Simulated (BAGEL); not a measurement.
# B3LYP/6-31G(d) (density fitting with qzvpp-jkfit, spherical functions) run of PF3 (phosphorus trifluoride)

What is the energy change on altering one bond length of PF3 (phosphorus trifluoride) at B3LYP/6-31G* (density fitting with qzvpp-jkfit, spherical functions)? 

Program for the calculation: BAGEL 1.2.2.

5 further runs of the same task are left out: 2 that didn't finish, 3 set aside as unsound or not needed.

**Experimental background.**

From NIST CCCBDB, for the gas: dipole moment 1.03 D.

How close the calculation comes is told below.

### 1 Starting point

The species is PF3 (4 atoms), meant as a singlet with charge 0. SMILES: `FP(F)F`. The coordinates come from a PBE0-D4/def2-TZVP relaxation.

Bond lengths: F1–P2 1.572 Å, P2–F3 1.572 Å, P2–F4 1.572 Å. Angles: F1–P2–F3 97.6°, F1–P2–F4 97.6°, F3–P2–F4 97.6°.

### 2 The energy at B3LYP/6-31G(d) (density fitting with qzvpp-jkfit, spherical functions)

job.json

```json
{ "bagel": [

{
  "title": "molecule",
  "basis": "6-31gs.json",
  "df_basis": "qzvpp-jkfit",
  "angstrom": true,
  "geometry": [
    { "atom": "F", "xyz": [       0.834400,      -0.663200,       0.874500 ] },
    { "atom": "P", "xyz": [      -0.297500,       0.314600,       0.392300 ] },
    { "atom": "F", "xyz": [      -1.061900,      -0.696500,      -0.536900 ] },
    { "atom": "F", "xyz": [       0.525000,       1.045200,      -0.730000 ] }
  ]
},

{ "title": "ks", "xc_func": "b3lyp", "charge": 0 },

{ "title": "print", "file": "orbitals.molden", "orbitals": true }

]}
```

The basis set 6-31G* is read from a file made from the Basis Set Exchange's data (not shown).

Started as:

```console
$ BAGEL_NUM_THREADS=1 BAGEL job.json > job.out
```

Standard output:

```text
* using 1 threads per process

  ===============================================================
  ===============================================================

  *** Geometry ***

  { "atom" : "F", "xyz" : [      1.576787,     -1.253266,      1.652565 ] },
  { "atom" : "P", "xyz" : [     -0.562194,      0.594508,      0.741340 ] },
  { "atom" : "F", "xyz" : [     -2.006700,     -1.316194,     -1.014594 ] },
  { "atom" : "F", "xyz" : [      0.992106,      1.975142,     -1.379500 ] },

  Number of auxiliary basis functions:      359

  Since a DF basis is specified, we compute 2- and 3-index integrals:
    o Being stored without compression. Storage requirement is 0.010 GB

  Number of basis functions:       60
  Number of electrons      :       42

    * METHOD: MOLECULE                             0.10

  *** Kohn-Sham DFT ***

    * Removing 5809 points whose weight is below 1.00e-10
    * Grid points: 53815

  === Nuclear Repulsion ===
   190.7620925007

       - DIIS with orbital gradients will be used.

  === KS iteration (b3lyp / 6-31gs.json) ===
      0       -619.87493011          0.16801684           0.14
      1       -624.07377473          0.20385553           0.11
      2       -632.07020549          0.13581211           0.10
      3       -639.42845421          0.08068705           0.10
      4       -640.93403221          0.00834291           0.10
      5       -640.94538829          0.00394113           0.10
      6       -640.94763064          0.00262867           0.10
      7       -640.94940181          0.00042032           0.10
      8       -640.94945253          0.00004157           0.10
      9       -640.94945295          0.00000701           0.10
     10       -640.94945295          0.00000678           0.10
     11       -640.94945296          0.00000121           0.10
     12       -640.94945297          0.00000062           0.10
     13       -640.94945297          0.00000019           0.10
     14       -640.94945297          0.00000010           0.10
     15       -640.94945297          0.00000001           0.09
    * SCF iteration converged.

    * Permanent dipole moment:
           (    0.194532,    -0.205856,    -0.256730) a.u.

    * METHOD: KS                                   1.79

    * METHOD: PRINT                                0.01

  ===============================================================
```

Run time: 2.1 s. Hardware: 1 thread of Arm Neoverse V2, shared host; peak memory 0.19 GiB.

### 3 The distorted shape, same level

input.json

```json
{ "bagel" : [

{
  "title" : "molecule",
  "basis" : "6-31gs.json",
  "df_basis" : "qzvpp-jkfit",
  "angstrom" : "true",
  "geometry" : [
    { "atom" : "F", "xyz" : [       0.423128,      -1.028519,       1.435680 ] },
    { "atom" : "P", "xyz" : [      -0.708772,      -0.050719,       0.953480 ] },
    { "atom" : "F", "xyz" : [      -1.473172,      -1.061819,       0.024280 ] },
    { "atom" : "F", "xyz" : [       0.525000,       1.045200,      -0.730000 ] }
  ]
},

{
  "title" : "ks",
  "xc_func" : "b3lyp",
  "charge" : 0
},

{
  "title" : "print",
  "file" : "orbitals.molden",
  "orbitals" : "true"
}

]}
```

The basis set 6-31G* is read from a file made from the Basis Set Exchange's data (not shown).

Started as:

```console
$ BAGEL_NUM_THREADS=1 BAGEL input.json > input.out
```

Standard output:

```text
* using 1 threads per process

  ===============================================================
  ===============================================================

  *** Geometry ***

  { "atom" : "F", "xyz" : [      0.799596,     -1.943619,      2.713042 ] },
  { "atom" : "P", "xyz" : [     -1.339385,     -0.095845,      1.801816 ] },
  { "atom" : "F", "xyz" : [     -2.783892,     -2.006547,      0.045883 ] },
  { "atom" : "F", "xyz" : [      0.992106,      1.975142,     -1.379500 ] },

  Number of auxiliary basis functions:      359

  Since a DF basis is specified, we compute 2- and 3-index integrals:
    o Being stored without compression. Storage requirement is 0.010 GB

  Number of basis functions:       60
  Number of electrons      :       42

    * METHOD: MOLECULE                             0.10

  *** Kohn-Sham DFT ***

    * Removing 5044 points whose weight is below 1.00e-10
    * Grid points: 54580

  === Nuclear Repulsion ===
   167.9211583781

       - DIIS with orbital gradients will be used.

  === KS iteration (b3lyp / 6-31gs.json) ===
      0       -608.66140567          0.15091079           0.15
      1       -490.47180712          0.19732293           0.11
      2       -588.68542218          0.18565340           0.11
      3       -614.28990333          0.09438609           0.11
      4       -635.65119602          0.09283974           0.10
      5       -639.57822913          0.05025824           0.11
      6       -639.75381712          0.04855270           0.10
      7       -640.00161691          0.04226423           0.10
      8       -640.40007784          0.02975591           0.11
      9       -639.37358546          0.07241380           0.11
     10       -640.83870665          0.00323395           0.11
     11       -640.84220003          0.00109454           0.11
     12       -640.84262538          0.00025655           0.10
     13       -640.84264425          0.00008177           0.10
     14       -640.84264603          0.00002442           0.11
     15       -640.84264621          0.00000460           0.10
     16       -640.84264622          0.00000190           0.10
     17       -640.84264622          0.00000100           0.11
     18       -640.84264622          0.00000010           0.11
     19       -640.84264622          0.00000006           0.10
     20       -640.84264622          0.00000004           0.10
     21       -640.84264622          0.00000002           0.10
     22       -640.84264622          0.00000000           0.10
    * SCF iteration converged.

    * Permanent dipole moment:
           (    0.914947,     0.483269,    -1.240886) a.u.

    * METHOD: KS                                   2.62

    * METHOD: PRINT                                0.01

  ===============================================================
```

Wall time 2.9 s (1 thread of Arm Neoverse V2, shared host); peak memory 0.19 GiB.

### 4 Results

Level: B3LYP/6-31G* (density fitting with qzvpp-jkfit, spherical functions).

```
                                                         quantity          value
                                        first shape: total energy  -640.94945 Eh
                                       first shape: dipole moment         0.97 D
                                         first shape: HOMO energy       -8.63 eV
                                         first shape: LUMO energy        0.15 eV
                                       first shape: HOMO–LUMO gap        8.78 eV
                                    distorted shape: total energy  -640.84265 Eh
                                   distorted shape: dipole moment         4.11 D
                                     distorted shape: HOMO energy       -8.04 eV
                                     distorted shape: LUMO energy       -3.38 eV
                                   distorted shape: HOMO–LUMO gap        4.66 eV
energy change with the P2–F4 bond stretched from 1.572 to 2.357 Å       2.906 eV
```

In words: With the P2–F4 bond stretched from 1.572 to 2.357 Å the energy rises by 2.91 eV (67 kcal/mol). The first shape isn't relaxed at this level, so the change isn't measured from a minimum. The measured dipole moment is 1.03 D (NIST CCCBDB); the computed value is 0.06 D (6 %) too low.
